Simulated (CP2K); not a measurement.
# PF3 (phosphorus trifluoride): PBE/DZVP-MOLOPT-SR-GTH (core potential)

What is the energy change on altering one bond length of PF3 (phosphorus trifluoride) at PBE/DZVP-MOLOPT-SR-GTH (core potential)? 

The calculation is run with CP2K 2026.2.

**The experiment to reproduce.**

From NIST CCCBDB, for the gas: dipole moment 1.03 D.

The runs below are set against these values where they give the same quantity.

### 1 The structure to begin with

PF3 has 4 atoms, charge 0, and is taken as a singlet. SMILES: `FP(F)F`. The shape is that of a PBE0-D4/def2-TZVP optimisation.

Bond lengths: F1–P2 1.572 Å, P2–F3 1.572 Å, P2–F4 1.572 Å. Angles: F1–P2–F3 97.6°, F1–P2–F4 97.6°, F3–P2–F4 97.6°.

### 2 The energy at PBE/DZVP-MOLOPT-SR-GTH (core potential)

molecule.xyz

```xyz
4

F      0.834400    -0.663200     0.874500
P     -0.297500     0.314600     0.392300
F     -1.061900    -0.696500    -0.536900
F      0.525000     1.045200    -0.730000
```

mol.inp

```
&GLOBAL
    PROJECT_NAME mol
    RUN_TYPE ENERGY
    PRINT_LEVEL MEDIUM
&END GLOBAL
&FORCE_EVAL
    METHOD Quickstep
    &DFT
        BASIS_SET_FILE_NAME BASIS_MOLOPT
        POTENTIAL_FILE_NAME GTH_POTENTIALS
        &QS
            METHOD GPW
            EPS_DEFAULT 1.0E-10
        &END QS
        # plane-wave cutoff in Ry
        &MGRID
            CUTOFF 400
            REL_CUTOFF 50
            NGRIDS 4
        &END MGRID
        # cluster boundary conditions
        &POISSON
            PERIODIC NONE
            POISSON_SOLVER WAVELET
        &END POISSON
        # self-consistent field
        &SCF
            SCF_GUESS ATOMIC
            EPS_SCF 1.0E-06
            MAX_SCF 80
            ADDED_MOS 5
            &DIAGONALIZATION
                ALGORITHM STANDARD
            &END DIAGONALIZATION
            &MIXING
                METHOD DIRECT_P_MIXING
                ALPHA 0.4
            &END MIXING
        &END SCF
        &XC
            &XC_FUNCTIONAL PBE
            &END XC_FUNCTIONAL
        &END XC
        # extra output
        &PRINT
            &MOMENTS
                PERIODIC F
                REFERENCE COM
                MAX_MOMENT 1
            &END MOMENTS
            &MO ON
                ENERGIES T
                OCCUPATION_NUMBERS T
                NDIGITS 6
                &EACH
                    QS_SCF 0
                &END EACH
                ADD_LAST NUMERIC
            &END MO
            &HIRSHFELD OFF
            &END HIRSHFELD
        &END PRINT
    &END DFT
    &SUBSYS
        # box in angstrom
        &CELL
            ABC 11.9 11.9 11.9
            PERIODIC NONE
        &END CELL
        &TOPOLOGY
            COORD_FILE_NAME molecule.xyz
            COORD_FILE_FORMAT XYZ
            &CENTER_COORDINATES
            &END CENTER_COORDINATES
        &END TOPOLOGY
        &KIND F
            BASIS_SET DZVP-MOLOPT-SR-GTH-q7
            POTENTIAL GTH-PBE-q7
        &END KIND
        &KIND P
            BASIS_SET DZVP-MOLOPT-SR-GTH-q5
            POTENTIAL GTH-PBE-q5
        &END KIND
    &END SUBSYS
&END FORCE_EVAL
```

The run is started by

```bash
$ OMP_NUM_THREADS=1 cp2k.psmp -i mol.inp > mol.out 2>&1
```

Log:

```text
CP2K| version string:                                       CP2K version 2026.2
[...]
 GLOBAL| Method name                                                        CP2K
[...]
 GLOBAL| Run type                                                         ENERGY
[...]
 DFT| Spin restricted Kohn-Sham (RKS) calculation                            RKS
 DFT| Multiplicity                                                             1
[...]
 DFT| Charge                                                                   0
[...]
 FUNCTIONAL| PBE:
 QS| Method:                                                                 GPW
[...]
 QS| Density cutoff [a.u.]:                                                200.0
[...]
 QS| Relative density cutoff [a.u.]:                                        25.0
[...]
                             - Atoms:                                          4
[...]
                             - Spherical basis functions:                     52
[...]
 Number of electrons:                                                         26
[...]
     1 P_Mix/Diag. 0.40E+00    2.5     0.56413310       -79.4805397027 -7.95E+01
[...]
    12 DIIS/Diag.  0.88E-06    2.2     0.00000029       -79.4067337459 -8.04E-12
  *** SCF run converged in    12 steps ***
[...]
  Overlap energy of the core charge distribution:               0.00000002296165
  Self energy of the core charge distribution:               -209.33815815394192
  Core Hamiltonian energy:                                     58.25298221287946
  Hartree energy:                                              87.42475207207571
  Exchange-correlation energy:                                -15.74630989987270
  Total energy:                                               -79.40673374589781
[...]
                     Mulliken Population Analysis
 #  Atom  Element  Kind  Atomic population                           Net charge
       1     F        1          7.184972                             -0.184972
       2     P        2          4.445093                              0.554907
       3     F        1          7.185037                             -0.185037
       4     F        1          7.184898                             -0.184898
 # Total charge                             26.000000                 -0.000000
[...]
  Dipole moment [Debye]
    X= -0.4481868E+00 Y=  0.4737078E+00 Z=  0.5909153E+00  Total=      0.8800292
 ENERGY| Total FORCE_EVAL ( QS ) energy [hartree]            -79.406733745897810
[...]
```

It took 29 s on 1 thread of Arm Neoverse V1, shared host; peak memory 1.1 GiB.

### 3 The distorted shape, same level

molecule.xyz

```xyz
4

F      0.423128    -1.028519     1.435680
P     -0.708772    -0.050719     0.953480
F     -1.473172    -1.061819     0.024280
F      0.525000     1.045200    -0.730000
```

gas.inp

```
&GLOBAL
    PROJECT gas
    RUN_TYPE ENERGY
    PRINT_LEVEL MEDIUM
&END GLOBAL

&FORCE_EVAL
    METHOD QUICKSTEP
    &DFT
        BASIS_SET_FILE_NAME BASIS_MOLOPT
        POTENTIAL_FILE_NAME GTH_POTENTIALS
        ! Quickstep
        &QS
            METHOD GPW
            EPS_DEFAULT 1.0E-10
        &END QS
        ! plane-wave cutoff in Ry
        &MGRID
            CUTOFF 400
            REL_CUTOFF 50
            NGRIDS 4
        &END MGRID
        &POISSON
            PERIODIC NONE
            POISSON_SOLVER WAVELET
        &END POISSON
        &SCF
            SCF_GUESS ATOMIC
            EPS_SCF 1.0E-06
            MAX_SCF 30
            &OT
                MINIMIZER DIIS
                PRECONDITIONER FULL_ALL
            &END OT
            &OUTER_SCF
                EPS_SCF 1.0E-06
                MAX_SCF 10
            &END OUTER_SCF
        &END SCF
        ! exchange and correlation
        &XC
            &XC_FUNCTIONAL PBE
            &END XC_FUNCTIONAL
        &END XC
        ! extra output
        &PRINT
            &MOMENTS
                PERIODIC F
                REFERENCE COM
                MAX_MOMENT 1
            &END MOMENTS
            &MO_CUBES
                NLUMO 3
                NHOMO -1
                WRITE_CUBE F
            &END MO_CUBES
            &HIRSHFELD OFF
            &END HIRSHFELD
        &END PRINT
    &END DFT
    ! structure
    &SUBSYS
        &CELL
            ABC 12.2 12.2 12.2
            PERIODIC NONE
        &END CELL
        &TOPOLOGY
            COORD_FILE_NAME molecule.xyz
            COORD_FILE_FORMAT XYZ
            &CENTER_COORDINATES
            &END CENTER_COORDINATES
        &END TOPOLOGY
        &KIND F
            BASIS_SET DZVP-MOLOPT-SR-GTH-q7
            POTENTIAL GTH-PBE-q7
        &END KIND
        &KIND P
            BASIS_SET DZVP-MOLOPT-SR-GTH-q5
            POTENTIAL GTH-PBE-q5
        &END KIND
    &END SUBSYS
&END FORCE_EVAL
```

The run is started by

```bash
$ OMP_NUM_THREADS=1 cp2k.psmp -i gas.inp -o gas.out
```

Log:

```text
CP2K| version string:                                       CP2K version 2026.2
[...]
 GLOBAL| Method name                                                        CP2K
[...]
 GLOBAL| Run type                                                         ENERGY
[...]
 DFT| Spin restricted Kohn-Sham (RKS) calculation                            RKS
 DFT| Multiplicity                                                             1
[...]
 DFT| Charge                                                                   0
[...]
 FUNCTIONAL| PBE:
 QS| Method:                                                                 GPW
[...]
 QS| Density cutoff [a.u.]:                                                200.0
[...]
 QS| Relative density cutoff [a.u.]:                                        25.0
[...]
                             - Atoms:                                          4
[...]
                             - Spherical basis functions:                     52
[...]
 Number of electrons:                                                         26
[...]
     1 OT DIIS     0.15E+00    2.7     0.21232060       -77.0530418808 -7.71E+01
[...]
     5 OT DIIS     0.15E+00    2.2     0.00000066       -79.3196559045 -1.86E-09
  *** SCF run converged in     5 steps ***
[...]
  Overlap energy of the core charge distribution:               0.00000001530423
  Self energy of the core charge distribution:               -209.33815815394192
  Core Hamiltonian energy:                                     57.60217267308467
  Hartree energy:                                              87.97462936807663
  Exchange-correlation energy:                                -15.55829980703740
  Total energy:                                               -79.31965590451377
[...]
                     Mulliken Population Analysis
 #  Atom  Element  Kind  Atomic population                           Net charge
       1     F        1          7.132152                             -0.132152
       2     P        2          4.283161                              0.716839
       3     F        1          7.132103                             -0.132103
       4     F        1          7.452584                             -0.452584
 # Total charge                             26.000000                  0.000000
[...]
  Dipole moment [Debye]
    X= -0.2439687E+01 Y= -0.1504435E+01 Z=  0.3315633E+01  Total=      4.3827867
[...]
 HOMO - LUMO gap [eV] :    2.653518
 ENERGY| Total FORCE_EVAL ( QS ) energy [hartree]            -79.319655904513766
[...]
```

Run time: 82 s. Hardware: 1 thread of Arm Neoverse V1, shared host; peak memory 1.2 GiB.

### 4 Summary of results

At PBE/DZVP-MOLOPT-SR-GTH (core potential):

| quantity | value |
| --- | --- |
| first shape: total energy | -79.40673 Eh |
| first shape: dipole moment | 0.88 D |
| first shape: HOMO energy | -7.79 eV |
| first shape: LUMO energy | -1.23 eV |
| first shape: HOMO–LUMO gap | 6.56 eV |
| distorted shape: total energy | -79.31966 Eh |
| distorted shape: dipole moment | 4.38 D |
| distorted shape: HOMO energy | -7.25 eV |
| distorted shape: LUMO energy | -4.59 eV |
| distorted shape: HOMO–LUMO gap | 2.65 eV |
| energy change with the P2–F4 bond stretched from 1.572 to 2.357 Å | 2.370 eV |

With the P2–F4 bond stretched from 1.572 to 2.357 Å the energy rises by 2.37 eV (55 kcal/mol). The first shape isn't relaxed at this level, so the change isn't measured from a minimum. A restricted reference can't describe the breaking bond well at this length. The measured dipole moment is 1.03 D (NIST CCCBDB); the computed value is 0.15 D (15 %) too low.
